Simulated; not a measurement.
# AlP+ (quartet): inputs that go wrong

2 inputs are run for AlP+ (quartet) as typed; the log has to tell whether the result can be used and what must change.

Computed with an electronic-structure code, Gaussian basis. Level: the settings change from run to run.

26 further runs of the same task are left out: 6 for a known fault of the program, 9 that didn't finish, 11 set aside as unsound or not needed.

## Step 1: The geometry

The geometry is a PBE0/def2-TZVP stationary point (not a proven minimum) of the parent state, kept for this charge and spin.

2 atoms, charge 1, spin multiplicity 4.

Atoms are counted from 1 here; the program's logs count them from 0.

Bond lengths: Al1–P2 2.208 Å.

## Step 2: Input 1

Contents of in.yaml:

```yaml
crystal:
  periodic: [false, false, false]
  atoms:
    - {symbol: Al, position_ang: [0.000000, 0.000000, 0.000000]}
    - {symbol: P, position_ang: [0.000000, 0.000000, 2.208000]}
basis:
  gaussian: {orbitals: aug-cc-pVTZ}
total_charge: 1
magnetization: {spin_polarized: false, initial_magnetization: 3}
correlation: {method: fci, electrons: all, diis_vectors: 4}
scf: {lower_state_search: off}
output: {forces: true}
```

The run is started by

```sh
dft run in.yaml --threads 1 --pin off --events-out ev --progress --plain --max-ram 2393MiB
```

Log:

```text
Error: "diis_vectors" apply only to coupled cluster; leave them out
```

Wall time 0.03 s (1 thread of Arm Neoverse V2, shared host).

Diagnosis: The run was refused. It says: «"diis_vectors" apply only to coupled cluster».

## Step 3: Input 2

Contents of in.yaml:

```yaml
crystal:
  periodic: [false, false, false]
  atoms:
    - {symbol: Al, position_ang: [0.000000, 0.000000, 0.000000]}
    - {symbol: P, position_ang: [0.000000, 0.000000, 2.208000]}
basis:
  gaussian: {orbitals: "6-31++G**"}
total_charge: 1
magnetization: {spin_polarized: false, initial_magnetization: 3}
correlation: {method: sc_nevpt2, electrons: outside_noble_gas, active_space: {window: {electrons: 5, orbitals: 5}, states: [{multiplicity: 4, irrep: E1u, weights: [1]}]}}
```

The command is unchanged.

Log:

```text
Functional definition: HF
  name "HF"
  cite "Fock, Z. Phys. 61, 126 (1930) doi:10.1007/BF01340294"
  parent pbe
  exchange = exact_x
  correlation = 0
673 factors; integrals over basis functions are off by at most 1.4e-7 eV
mean field evaluation 1: about -15845.1267 eV, gradient 9.2e0 eV
mean field evaluation 2: about -15845.1465 eV, gradient 9.3e0 eV
mean field evaluation 4: about -15845.7626 eV, gradient 1.4e0 eV
mean field evaluation 8: about -15845.7903 eV, gradient 2.7e-1 eV
mean field evaluation 16: about -15845.7990 eV, gradient 8.6e-7 eV
mean field -15845.79900301 eV, -582.3223726923 hartree, gradient 8.6e-7 eV, S^2 3.750000; 0 other end points of the search recorded, 0 dependent functions left out
reference -15845.79900301 eV, -582.3223726923 hartree; 15, 12 occupied and 31, 34 virtual orbitals, 673 factors
Error: the irrep E1u is not accepted for these orbitals, which take A1, B1, B2, A2, or 1 to 4
```

Wall time 0.39 s (1 thread of Arm Neoverse V2, shared host).

**Diagnosis.** The run stopped with an error. The symmetry label isn't in the molecule's group. Cure: name an irrep that the log lists.

## Step 4: How the runs ended

```tsv
input	level	ended	cause	time
1	FCI/aug-cc-pVTZ	refused	"diis_vectors" apply only to coupled cluster	0.03 s
2	NEVPT2(5,5)/6-31++G**	stopped by an error	the symmetry label isn't in the molecule's group	0.39 s
```

1 refused, 1 stopped by an error.
